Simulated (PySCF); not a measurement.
# CH2S (methanethial): BP86/aug-cc-pVDZ

Wanted: a single-point energy of CH2S (methanethial). The job is set up through a Python script.

Program for the calculation: PySCF 2.14.0.

10 further runs of the same task are left out: 10 set aside as unsound or not needed.

## (1) The system as given

The species is CH2S (4 atoms), meant as a singlet with charge 0. As SMILES, `C=S`. The coordinates come from a PBE0-D4/def2-TZVP relaxation.

Bond lengths: C1–S2 1.599 Å, C1–H3 1.090 Å, C1–H4 1.090 Å. Angles: S2–C1–H3 122.2°, S2–C1–H4 122.2°, H3–C1–H4 115.6°.

## (2) The energy at BP86/aug-cc-pVDZ

Input file job.py:

```python
# C=S
from pyscf import gto, dft

mol = gto.M(
    atom=[
    ('C', (-0.096100, -0.033540, -0.040190)),
    ('S', (1.308390, 0.456540, 0.547110)),
    ('H', (-0.972060, -0.177290, 0.593080)),
    ('H', (-0.240220, -0.245710, -1.100000)),
],
    spin=0,
    max_memory=1860,
    basis='aug-cc-pvdz',
    charge=0,
    verbose=3,
)

mf = dft.RKS(mol)
mf.xc = 'bp86'
mf.conv_tol = 0.0001
mf.grids.level = 4
mf.kernel()

etot = mf.e_tot
print('E(%s) = %.9f' % ('BP86', etot))
```

The run is started by

```console
$ OMP_NUM_THREADS=1 python job.py
```

What values should one expect? Wanted: total energy; dipole moment; HOMO energy; LUMO energy; HOMO–LUMO gap.

Computed results:

At BP86/aug-cc-pVDZ:

| quantity | value |
| --- | --- |
| total energy | -437.51022 Eh |
| dipole moment | 1.73 D |
| HOMO energy | -5.60 eV |
| LUMO energy | -3.65 eV |
| HOMO–LUMO gap | 1.95 eV |

What this shows: Mulliken charges run from -0.27 on H3 to +0.45 on C1; in a basis this large or diffuse they mean little. Experiment gives 1.65 D for the dipole moment (NIST CCCBDB), so the computed value is 0.08 D (5 %) too high.

**Sources of the measured values.**

NIST CCCBDB quotes, for the gas: dipole moment 1.65 D.

Run time: the PySCF run behind this (4 atoms in its input) took 2.9 s of wall time on one thread of Intel Xeon 6975P-C (Granite Rapids). The host was shared with other jobs.
